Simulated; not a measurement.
With plane-wave PAW PBE, Ti in the hcp (Mg type) structure (P6_3/mmc) relaxes to a = 2.939 Å, c = 4.648 Å. Ti has 12 nearest neighbours from 2.88 Å (anticuboctahedral).

Electronic character: metallic (no gap).

The bulk modulus is 112 GPa.

Measured, for comparison: V (Å³/atom) 17.50 [static lattice; 0 K; as given in K. Lejaeghere, V. Van Speybroeck, G. Van Oost et al., Critical reviews in solid state and materials sciences (2013), arXiv:1204.2733] against 17.39; B₀ (GPa) 108 [static lattice; 0 K; as given in Vázquez-Parga, Fernández-Martínez, Viñes, J. Chem. Theory Comput. (2023), doi:10.1021/acs.jctc.3c00612] against 112. The calculation is for a static lattice.

The cell was relaxed with PBE under the symmetry of its start. The run is not spin-polarised. Axis ratios of metals converge slowly with the k-mesh, so a and c are less sure than the volume.

Potentials: the earlier of the program's two PAW sets.
